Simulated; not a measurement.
**Question.** SrO (rock salt, Fm-3m) is relaxed with LDA in a plane-wave PAW code. What lattice parameters of the conventional cell result?

**Answer.** a = 5.064 Å.

**Question.** Is it a metal or does it have a gap at this level?

**Answer.** A gap of 3.12 eV, indirect.

Measured, for comparison: a (Å) 5.160 [room temperature; 300 K; as given in Juan A. Santana, Jaron T. Krogel, Paul R. C. Kent et al., The Journal of Chemical Physics (2016), arXiv:1608.06321] against 5.064. The calculation is for a static lattice.

Symmetry was held in the LDA relaxation; phonons on a q-mesh show no instability. Scalar-relativistic: spin–orbit coupling is off unless named, which matters more the heavier the elements.

Potentials: the later of the program's two PAW sets.
